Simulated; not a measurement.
With r²SCAN in a plane-wave PAW code, GaSe in the hexagonal phase (P6_3/mmc; Ga on 4f, Se on 4f) relaxes to a = 3.772 Å, c = 16.693 Å. Ga has 3 nearest neighbours from 2.46 Å (trigonal pyramidal); Se has 3 nearest neighbours from 2.46 Å (trigonal pyramidal). Its formation energy from the elements is -0.69 eV/atom, with no fitted shifts.

The Kohn–Sham gap is 1.60 eV (direct). The valence maximum lies at Γ and the conduction minimum at Γ.

Measured, for comparison: gap (eV) 2.02 [temperature not stated; as given in Sangtae Kim, Miso Lee, Changho Hong et al., Scientific Data (2020), doi:10.1038/s41597-020-00723-8] against 1.60 (no spin–orbit coupling). The calculation is for a static lattice.

The cell was relaxed with r²SCAN under the symmetry of its start. A crystal of weakly bound layers computed without a dispersion correction: the cell and the soft elastic constants depend strongly on that. The references are the lowest solids computed at this level, not always the standard phases. Scalar-relativistic: spin–orbit coupling is off unless named, which matters more the heavier the elements.

Potentials: the earlier of the program's two PAW sets. The files were generated under PBE; for other functionals the program regenerates the frozen cores, and for LDA and PBEsol the local potential too.
